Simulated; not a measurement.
**CHSi (doublet): wave-function methods side by side at distance C2–H3 = 1.209 Å, 6-31G**

How much of the correlation energy of CHSi (doublet) does each wave-function method recover here?

Computed with an electronic-structure code, Gaussian basis. Level: 6-31G, core rule «outside noble gas», up to 6 orbitals frozen.

Plan: UHF; CCSD(T) on ROHF; CCSD(T) on UHF; BCCD(T) on ROHF; CISD; CCSDT(Q) on ROHF; CCSDT(Q) on UHF; CISDTQ; CCSDTQ on ROHF; CASSCF and MRCISD+Q, 3 electrons in 3 orbitals; CASSCF and NEVPT2, 3 electrons in 3 orbitals; CASSCF and MRCISD+Q, 9 electrons in 9 orbitals; CASSCF and NEVPT2, 9 electrons in 9 orbitals; Full CI.

19 further runs of the same task are left out: 1 for a mislabelled method, 1 for a known fault of the program, 9 that didn't finish, 8 set aside as unsound or not needed.

## (1) The geometry

The geometry derives from a PBE0/def2-TZVP stationary point (not a proven minimum). One bond is set to the value named and the two fragments are kept rigid.

3 atoms, charge 0, spin multiplicity 2.

Atoms are counted from 1 here; the program's logs count them from 0.

Bond lengths: Si1–C2 1.682 Å, C2–H3 1.209 Å. Angles: Si1–C2–H3 180.0°.

In the tables R marks a restricted open-shell determinant and U an unrestricted one; 'pair' is the active space of 3 electrons in 3 orbitals; 'valence' is the active space of 9 electrons in 9 orbitals; energies count from the table's Hartree-Fock row.

## (2) UHF

File in.yaml:

```yaml
crystal:
  periodic: [false, false, false]
  atoms:
    - {symbol: Si, position_ang: [0.000000, 0.000000, 1.524634]}
    - {symbol: C, position_ang: [0.000000, 0.000000, -0.157817]}
    - {symbol: H, position_ang: [0.000000, 0.000000, -1.366817]}
basis:
  gaussian: {orbitals: 6-31G}
magnetization: {spin_polarized: true, initial_magnetization: 1}
hamiltonian: {xc: hf}
output: {orbitals: {seedname: orbitals}}
```

Command:

```
$ dft run in.yaml --threads 1 --pin off --events-out ev --progress --plain --max-ram 2393MiB
```

The log of the run:

```text
Functional definition: HF
  name "HF"
  cite "Fock, Z. Phys. 61, 126 (1930) doi:10.1007/BF01340294"
  parent pbe
  exchange = exact_x
  correlation = 0
299 factors; integrals over basis functions are off by at most 2.5e-4 eV
mean field evaluation 1: about -8902.4013 eV, gradient 8.9e0 eV
mean field evaluation 2: about -8902.4035 eV, gradient 8.9e0 eV
mean field evaluation 4: about -8903.0372 eV, gradient 1.6e0 eV
mean field evaluation 8: about -8903.0941 eV, gradient 6.1e-1 eV
mean field evaluation 16: about -8903.3074 eV, gradient 6.0e-5 eV
mean field evaluation 32: about -8900.8661 eV, gradient 5.0e0 eV
mean field evaluation 64: about -8903.1115 eV, gradient 6.4e-1 eV
mean field -8903.30737259 eV, -327.1905110643 hartree, gradient 3.4e-5 eV, S^2 1.169095; 3 other end points of the search recorded, 0 dependent functions left out
reference -8903.30737259 eV, -327.1905110643 hartree; 11, 10 occupied and 13, 14 virtual orbitals, 299 factors
Total energy: -8903.30737259 eV, -327.1905110643 hartree
```

It took 0.27 s on 1 thread of Arm Neoverse V1, shared host.

From the report: ⟨S²⟩ of the determinant 1.169 (pure doublet: 0.75).

## (3) CCSD(T) on ROHF

in.yaml, as its differences from that of step 2:

```diff
@@ -8,4 +8,3 @@
   gaussian: {orbitals: 6-31G}
-magnetization: {spin_polarized: true, initial_magnetization: 1}
-hamiltonian: {xc: hf}
-output: {orbitals: {seedname: orbitals}}
+magnetization: {spin_polarized: false, initial_magnetization: 1}
+correlation: {method: ccsd_t, electrons: outside_noble_gas}
```

Launched as before.

The log of the run (excerpt; [...] marks lines left out):

```text
Functional definition: HF
  name "HF"
  cite "Fock, Z. Phys. 61, 126 (1930) doi:10.1007/BF01340294"
  parent pbe
[...]
299 factors; integrals over basis functions are off by at most 2.5e-4 eV
[...]
mean field -8903.02546144 eV, -327.1801510205 hartree, gradient 2.4e-6 eV, S^2 0.750000; 9 other end points of the search recorded, 0 dependent functions left out
[...]
determinant -8903.02546144 eV, -327.1801510205 hartree, with singles and doubles -8907.00173535 eV, -327.3262763914 hartree
determinant -8900.77173822 eV, -327.0973282197 hartree, with singles and doubles -8905.93179226 eV, -327.2869567083 hartree
determinant -8893.58190829 eV, -326.8331068434 hartree, with singles and doubles -8898.51010739 eV, -327.0142148198 hartree
6 core orbitals not correlated: weight in the atoms' cores, before any rotation towards them, 1.000 or more for the frozen orbitals, at most 0.000 for the correlated occupied ones
reference -8903.02546144 eV, -327.1801510205 hartree; 5, 4 occupied and 13, 14 virtual orbitals, 299 factors
second order -3.38552267 eV of doubles, -0.01823835 eV of singles
cycle   1  -3.97643884 eV  change   -1.6e-4 eV  update   1.7e-3
[...]
cycle   8  -3.97778782 eV  change    4.6e-6 eV  update   4.3e-6
perturbative correction -0.14644618 eV, -0.0053817978 hartree
Total energy: -8907.14969544 eV, -327.3317138245 hartree
```

It took 0.9 s on 1 thread of Arm Neoverse V1, shared host.

From the report: correlation -4.1242 eV; T1 0.026; largest double amplitude 0.15.

## (4) CCSD(T) on UHF

in.yaml, as its differences from that of step 3:

```diff
@@ -8,3 +8,3 @@
   gaussian: {orbitals: 6-31G}
-magnetization: {spin_polarized: false, initial_magnetization: 1}
+magnetization: {spin_polarized: true, initial_magnetization: 1}
 correlation: {method: ccsd_t, electrons: outside_noble_gas}
```

Launched as before.

The log of the run (excerpt; [...] marks lines left out):

```text
Functional definition: HF
  name "HF"
  cite "Fock, Z. Phys. 61, 126 (1930) doi:10.1007/BF01340294"
  parent pbe
[...]
299 factors; integrals over basis functions are off by at most 2.5e-4 eV
[...]
mean field -8903.30737259 eV, -327.1905110643 hartree, gradient 1.6e-6 eV, S^2 1.169087; 10 other end points of the search recorded, 0 dependent functions left out
determinant -8903.30737259 eV, -327.1905110643 hartree, with singles and doubles -8907.01516463 eV, -327.3267699085 hartree
determinant -8902.30718444 eV, -327.1537548276 hartree, with singles and doubles -8905.87030954 eV, -327.2846972598 hartree
determinant -8901.02451918 eV, -327.1066177488 hartree, with singles and doubles -8905.78678412 eV, -327.2816277571 hartree
determinant -8900.76980501 eV, -327.0972571756 hartree, with singles and doubles -8905.92401242 eV, -327.2866708043 hartree
determinant -8900.50335847 eV, -327.0874654460 hartree, with singles and doubles -8903.32941791 eV, -327.1913212148 hartree
6 core orbitals not correlated: weight in the atoms' cores, before any rotation towards them, 1.000 or more for the frozen orbitals, at most 0.000 for the correlated occupied ones
reference -8903.30737259 eV, -327.1905110643 hartree; 5, 4 occupied and 13, 14 virtual orbitals, 299 factors
second order -2.65852660 eV of doubles, -0.00000000 eV of singles
cycle   1  -3.70798593 eV  change   -1.9e-4 eV  update   3.9e-3
[...]
cycle  11  -3.71432433 eV  change   -3.3e-6 eV  update   8.7e-7
perturbative correction -0.11988388 eV, -0.0044056515 hartree
Total energy: -8907.14158080 eV, -327.3314156172 hartree
```

It took 1.7 s on 1 thread of Arm Neoverse V1, shared host.

From the report: ⟨S²⟩ of the determinant 1.169 (pure doublet: 0.75); correlation -3.8342 eV; T1 0.084; largest double amplitude 0.18.

## (5) BCCD(T) on ROHF

in.yaml, as its differences from that of step 4:

```diff
@@ -8,3 +8,3 @@
   gaussian: {orbitals: 6-31G}
-magnetization: {spin_polarized: true, initial_magnetization: 1}
-correlation: {method: ccsd_t, electrons: outside_noble_gas}
+magnetization: {spin_polarized: false, initial_magnetization: 1}
+correlation: {method: bccd_t, electrons: outside_noble_gas}
```

The command is unchanged.

The log of the run (excerpt; [...] marks lines left out):

```text
Functional definition: HF
  name "HF"
  cite "Fock, Z. Phys. 61, 126 (1930) doi:10.1007/BF01340294"
  parent pbe
[...]
299 factors; integrals over basis functions are off by at most 2.5e-4 eV
[...]
mean field -8903.02546144 eV, -327.1801510205 hartree, gradient 2.4e-6 eV, S^2 0.750000; 9 other end points of the search recorded, 0 dependent functions left out
[...]
determinant -8903.02546144 eV, -327.1801510205 hartree, with singles and doubles -8907.00173535 eV, -327.3262763914 hartree
determinant -8900.77173822 eV, -327.0973282197 hartree, with singles and doubles -8905.93179226 eV, -327.2869567083 hartree
determinant -8893.58190829 eV, -326.8331068434 hartree, with singles and doubles -8898.51010739 eV, -327.0142148198 hartree
6 core orbitals not correlated: weight in the atoms' cores, before any rotation towards them, 1.000 or more for the frozen orbitals, at most 0.000 for the correlated occupied ones
reference -8903.02546144 eV, -327.1801510205 hartree; 5, 4 occupied and 13, 14 virtual orbitals, 299 factors
second order -3.38552267 eV of doubles, -0.01823835 eV of singles
cycle   1  -3.95711722 eV  change    1.9e-2 eV  update   1.3e-2
[...]
cycle  11  -3.96160615 eV  change    4.7e-6 eV  update   4.2e-6
perturbative correction -0.16009413 eV, -0.0058833506 hartree
Total energy: -8907.14716172 eV, -327.3316207119 hartree
```

It took 1 s on 1 thread of Arm Neoverse V1, shared host.

From the report: correlation -4.1217 eV; largest double amplitude 0.15.

## (6) CISD

in.yaml, as its differences from that of step 5:

```diff
@@ -9,2 +9,2 @@
 magnetization: {spin_polarized: false, initial_magnetization: 1}
-correlation: {method: bccd_t, electrons: outside_noble_gas}
+correlation: {active_space: {ras: {orbitals: [4, 1, 13], electrons: 9, max_holes: 2, max_particles: 2}, fixed_orbitals: true}}
```

Launched as before.

The log of the run:

```text
Functional definition: HF
  name "HF"
  cite "Fock, Z. Phys. 61, 126 (1930) doi:10.1007/BF01340294"
  parent pbe
  exchange = exact_x
  correlation = 0
299 factors; integrals over basis functions are off by at most 2.5e-4 eV
mean field evaluation 1: about -8902.4102 eV, gradient 1.2e1 eV
mean field evaluation 2: about -8902.4123 eV, gradient 1.2e1 eV
mean field evaluation 4: about -8902.9808 eV, gradient 2.7e0 eV
mean field evaluation 8: about -8903.0251 eV, gradient 9.7e-2 eV
mean field evaluation 16: about -8900.7718 eV, gradient 2.6e-3 eV
mean field evaluation 32: about -8903.0263 eV, gradient 4.1e-3 eV
mean field evaluation 64: about -8900.7717 eV, gradient 9.9e-5 eV
mean field -8903.02546144 eV, -327.1801510205 hartree, gradient 2.4e-6 eV, S^2 0.750000; 9 other end points of the search recorded, 0 dependent functions left out
reference -8903.02546144 eV, -327.1801510205 hartree; 11, 10 occupied and 13, 14 virtual orbitals, 299 factors
state -8906.72505627 eV, -327.3161086229 hartree
Total energy: -8906.72505627 eV, -327.3161086229 hartree
```

Run time: 0.81 s. Hardware: 1 thread of Arm Neoverse V1, shared host.

From the report: 2,264 determinants.

## (7) CCSDT(Q) on ROHF

in.yaml, as its differences from that of step 6:

```diff
@@ -9,2 +9,2 @@
 magnetization: {spin_polarized: false, initial_magnetization: 1}
-correlation: {active_space: {ras: {orbitals: [4, 1, 13], electrons: 9, max_holes: 2, max_particles: 2}, fixed_orbitals: true}}
+correlation: {method: ccsdt_q, electrons: outside_noble_gas}
```

Same command.

The log of the run (excerpt; [...] marks lines left out):

```text
Functional definition: HF
  name "HF"
  cite "Fock, Z. Phys. 61, 126 (1930) doi:10.1007/BF01340294"
  parent pbe
[...]
496 factors; integrals over basis functions are off by at most 8.7e-8 eV
[...]
mean field -8903.02552308 eV, -327.1801532857 hartree, gradient 2.4e-6 eV, S^2 0.750000; 9 other end points of the search recorded, 0 dependent functions left out
[...]
determinant -8903.02552308 eV, -327.1801532857 hartree, with singles and doubles -8907.00180262 eV, -327.3262788635 hartree
determinant -8900.77179749 eV, -327.0973303980 hartree, with singles and doubles -8905.93184682 eV, -327.2869587133 hartree
determinant -8893.58199854 eV, -326.8331101601 hartree, with singles and doubles -8898.51019982 eV, -327.0142182164 hartree
6 core orbitals not correlated: weight in the atoms' cores, before any rotation towards them, 1.000 or more for the frozen orbitals, at most 0.000 for the correlated occupied ones
reference -8903.02552308 eV, -327.1801532857 hartree; 5, 4 occupied and 13, 14 virtual orbitals, 496 factors
second order -3.38555671 eV of doubles, -0.01823798 eV of singles
cycle   1  -3.67200783 eV  change   -2.7e-1 eV  update   9.1e-2
[...]
cycle  18  -4.14861232 eV  change   -1.1e-7 eV  update   3.8e-7
perturbative correction -0.01773992 eV, -0.0006519301 hartree
Total energy: -8907.19187532 eV, -327.3332639066 hartree
```

Run time: 4 s. Hardware: 1 thread of Arm Neoverse V1, shared host.

From the report: correlation -4.1664 eV; T1 0.024; largest double amplitude 0.16.

## (8) CCSDT(Q) on UHF

in.yaml, as its differences from that of step 7:

```diff
@@ -8,3 +8,3 @@
   gaussian: {orbitals: 6-31G}
-magnetization: {spin_polarized: false, initial_magnetization: 1}
+magnetization: {spin_polarized: true, initial_magnetization: 1}
 correlation: {method: ccsdt_q, electrons: outside_noble_gas}
```

The command is unchanged.

The log of the run (excerpt; [...] marks lines left out):

```text
Functional definition: HF
  name "HF"
  cite "Fock, Z. Phys. 61, 126 (1930) doi:10.1007/BF01340294"
  parent pbe
[...]
496 factors; integrals over basis functions are off by at most 8.7e-8 eV
[...]
mean field -8903.30743607 eV, -327.1905133970 hartree, gradient 1.7e-6 eV, S^2 1.169091; 10 other end points of the search recorded, 0 dependent functions left out
determinant -8903.30743607 eV, -327.1905133970 hartree, with singles and doubles -8907.01523245 eV, -327.3267724009 hartree
determinant -8902.30724750 eV, -327.1537571449 hartree, with singles and doubles -8905.87036719 eV, -327.2846993784 hartree
determinant -8901.02458090 eV, -327.1066200168 hartree, with singles and doubles -8905.78684991 eV, -327.2816301749 hartree
determinant -8900.76986557 eV, -327.0972594013 hartree, with singles and doubles -8905.92406690 eV, -327.2866728063 hartree
determinant -8900.50345696 eV, -327.0874690652 hartree, with singles and doubles -8903.32952601 eV, -327.1913251873 hartree
6 core orbitals not correlated: weight in the atoms' cores, before any rotation towards them, 1.000 or more for the frozen orbitals, at most 0.000 for the correlated occupied ones
reference -8903.30743607 eV, -327.1905133970 hartree; 5, 4 occupied and 13, 14 virtual orbitals, 496 factors
second order -2.65854840 eV of doubles, -0.00000000 eV of singles
cycle   1  -3.04544035 eV  change   -3.9e-1 eV  update   1.0e-1
[...]
cycle  20  -3.86870933 eV  change   -7.4e-7 eV  update   3.5e-7
perturbative correction -0.01659615 eV, -0.0006098974 hartree
Total energy: -8907.19274155 eV, -327.3332957400 hartree
```

Wall time 4.9 s (1 thread of Arm Neoverse V1, shared host).

From the report: ⟨S²⟩ of the determinant 1.169 (pure doublet: 0.75); correlation -3.8853 eV; T1 0.086; largest double amplitude 0.19.

## (9) CISDTQ

in.yaml, as its differences from that of step 8:

```diff
@@ -8,3 +8,3 @@
   gaussian: {orbitals: 6-31G}
-magnetization: {spin_polarized: true, initial_magnetization: 1}
-correlation: {method: ccsdt_q, electrons: outside_noble_gas}
+magnetization: {spin_polarized: false, initial_magnetization: 1}
+correlation: {active_space: {ras: {orbitals: [4, 1, 13], electrons: 9, max_holes: 4, max_particles: 4}, fixed_orbitals: true}}
```

Launched as before.

The log of the run:

```text
Functional definition: HF
  name "HF"
  cite "Fock, Z. Phys. 61, 126 (1930) doi:10.1007/BF01340294"
  parent pbe
  exchange = exact_x
  correlation = 0
299 factors; integrals over basis functions are off by at most 2.5e-4 eV
mean field evaluation 1: about -8902.4102 eV, gradient 1.2e1 eV
mean field evaluation 2: about -8902.4123 eV, gradient 1.2e1 eV
mean field evaluation 4: about -8902.9808 eV, gradient 2.7e0 eV
mean field evaluation 8: about -8903.0251 eV, gradient 9.7e-2 eV
mean field evaluation 16: about -8900.7718 eV, gradient 2.6e-3 eV
mean field evaluation 32: about -8903.0263 eV, gradient 4.1e-3 eV
mean field evaluation 64: about -8900.7717 eV, gradient 9.9e-5 eV
mean field -8903.02546144 eV, -327.1801510205 hartree, gradient 2.4e-6 eV, S^2 0.750000; 9 other end points of the search recorded, 0 dependent functions left out
reference -8903.02546144 eV, -327.1801510205 hartree; 11, 10 occupied and 13, 14 virtual orbitals, 299 factors
state -8907.16724994 eV, -327.3323589405 hartree
Total energy: -8907.16724994 eV, -327.3323589405 hartree
```

It took 7.5 s on 1 thread of Arm Neoverse V1, shared host.

From the report: 257,642 determinants.

## (10) CCSDTQ on ROHF

in.yaml, as its differences from that of step 9:

```diff
@@ -9,2 +9,2 @@
 magnetization: {spin_polarized: false, initial_magnetization: 1}
-correlation: {active_space: {ras: {orbitals: [4, 1, 13], electrons: 9, max_holes: 4, max_particles: 4}, fixed_orbitals: true}}
+correlation: {method: ccsdtq, electrons: outside_noble_gas}
```

Launched as before.

The log of the run (excerpt; [...] marks lines left out):

```text
Functional definition: HF
  name "HF"
  cite "Fock, Z. Phys. 61, 126 (1930) doi:10.1007/BF01340294"
  parent pbe
[...]
496 factors; integrals over basis functions are off by at most 8.7e-8 eV
[...]
mean field -8903.02552308 eV, -327.1801532857 hartree, gradient 2.4e-6 eV, S^2 0.750000; 9 other end points of the search recorded, 0 dependent functions left out
[...]
determinant -8903.02552308 eV, -327.1801532857 hartree, with singles and doubles -8907.00180262 eV, -327.3262788635 hartree
determinant -8900.77179749 eV, -327.0973303980 hartree, with singles and doubles -8905.93184682 eV, -327.2869587133 hartree
determinant -8893.58199854 eV, -326.8331101601 hartree, with singles and doubles -8898.51019982 eV, -327.0142182164 hartree
6 core orbitals not correlated: weight in the atoms' cores, before any rotation towards them, 1.000 or more for the frozen orbitals, at most 0.000 for the correlated occupied ones
reference -8903.02552308 eV, -327.1801532857 hartree; 5, 4 occupied and 13, 14 virtual orbitals, 496 factors
second order -3.38555671 eV of doubles, -0.01823798 eV of singles
cycle   1  -3.67200783 eV  change   -2.7e-1 eV  update   9.1e-2
[...]
cycle  19  -4.16606913 eV  change   -1.1e-7 eV  update   7.0e-7
Total energy: -8907.19159221 eV, -327.3332535025 hartree
```

Wall time 37 s (1 thread of Arm Neoverse V1, shared host); peak memory 0.31 GiB.

From the report: correlation -4.1661 eV; T1 0.024; largest double amplitude 0.16.

## (11) CASSCF and MRCISD+Q, 3 electrons in 3 orbitals

in.yaml, as its differences from that of step 10:

```diff
@@ -9,2 +9,2 @@
 magnetization: {spin_polarized: false, initial_magnetization: 1}
-correlation: {method: ccsdtq, electrons: outside_noble_gas}
+correlation: {method: fic_mrcisd_q, electrons: outside_noble_gas, active_space: {window: {electrons: 3, orbitals: 3}}}
```

Same command.

The log of the run (excerpt; [...] marks lines left out):

```text
Functional definition: HF
  name "HF"
  cite "Fock, Z. Phys. 61, 126 (1930) doi:10.1007/BF01340294"
  parent pbe
[...]
299 factors; integrals over basis functions are off by at most 2.5e-4 eV
[...]
mean field -8903.02546144 eV, -327.1801510205 hartree, gradient 2.4e-6 eV, S^2 0.750000; 9 other end points of the search recorded, 0 dependent functions left out
reference -8903.02546144 eV, -327.1801510205 hartree; 11, 10 occupied and 13, 14 virtual orbitals, 299 factors
state -8903.81263210 eV, -327.2090790088 hartree
contracted CI cycle   1: correlation 0.00000000 eV, 0.0000000000 hartree, residual 1.20e1 eV
contracted CI cycle   2: correlation -2.86094656 eV, -0.1051378469 hartree, residual 2.66e0 eV
contracted CI cycle   3: correlation -3.02939492 eV, -0.1113282100 hartree, residual 7.81e-1 eV
[...]
contracted CI cycle   4: correlation -3.46079998 eV, -0.1271820535 hartree, residual 2.65e-1 eV
contracted CI cycle   5: correlation -3.46299243 eV, -0.1272626245 hartree, residual 9.00e-2 eV
contracted CI cycle   6: correlation -3.46323036 eV, -0.1272713681 hartree, residual 2.66e-2 eV
contracted CI cycle   7: correlation -3.46325066 eV, -0.1272721142 hartree, residual 9.37e-3 eV
contracted CI cycle   8: correlation -3.46325376 eV, -0.1272722281 hartree, residual 4.48e-3 eV
contracted CI cycle   9: correlation -3.46325470 eV, -0.1272722627 hartree, residual 2.46e-3 eV
contracted CI cycle  10: correlation -3.46325491 eV, -0.1272722706 hartree, residual 9.62e-4 eV
contracted CI cycle  11: correlation -3.46325494 eV, -0.1272722717 hartree, residual 3.14e-4 eV
state -8903.29570221 eV, -327.1900821856 hartree; corrected -8907.10811884 eV, -327.3301859128 hartree
state -8903.81263210 eV, -327.2090790088 hartree; corrected -8907.11964122 eV, -327.3306093522 hartree
Total energy: -8907.11964122 eV, -327.3306093522 hartree
```

It took 1.1 s on 1 thread of Arm Neoverse V1, shared host.

From the report: 5 determinants; active occupations 1.87, 1.00, 0.13.

## (12) CASSCF and NEVPT2, 3 electrons in 3 orbitals

in.yaml, as its differences from that of step 11:

```diff
@@ -9,2 +9,2 @@
 magnetization: {spin_polarized: false, initial_magnetization: 1}
-correlation: {method: fic_mrcisd_q, electrons: outside_noble_gas, active_space: {window: {electrons: 3, orbitals: 3}}}
+correlation: {method: sc_nevpt2, electrons: outside_noble_gas, active_space: {window: {electrons: 3, orbitals: 3}}}
```

Launched as before.

The log of the run (excerpt; [...] marks lines left out):

```text
Functional definition: HF
  name "HF"
  cite "Fock, Z. Phys. 61, 126 (1930) doi:10.1007/BF01340294"
  parent pbe
[...]
299 factors; integrals over basis functions are off by at most 2.5e-4 eV
[...]
mean field -8903.02546144 eV, -327.1801510205 hartree, gradient 2.4e-6 eV, S^2 0.750000; 9 other end points of the search recorded, 0 dependent functions left out
reference -8903.02546144 eV, -327.1801510205 hartree; 11, 10 occupied and 13, 14 virtual orbitals, 299 factors
state -8903.81263210 eV, -327.2090790088 hartree
state -8903.81263210 eV, -327.2090790088 hartree; corrected -8906.43965991 eV, -327.3056205002 hartree
state -8903.29570221 eV, -327.1900821856 hartree
state -8903.29570221 eV, -327.1900821856 hartree; corrected -8906.51184898 eV, -327.3082733995 hartree
state -8903.29570221 eV, -327.1900821856 hartree; corrected -8906.51184898 eV, -327.3082733995 hartree
the orbitals are reached from a further start. From the first start the search ends at -8903.81263168 eV, -327.2090789933 hartree
WARN: the results are in doubt because another end's mean lies 0.517 eV lower, and its corrected mean 0.072 eV higher
Total energy: -8906.51184898 eV, -327.3082733995 hartree
In doubt: another end's mean lies 0.517 eV lower, and its corrected mean 0.072 eV higher
```

Wall time 0.72 s (1 thread of Arm Neoverse V1, shared host).

From the report: 4 determinants; active occupations 1.97, 1.00, 0.03. Mind the lines of doubt at the end of the log.

[end of part 1 of 2]
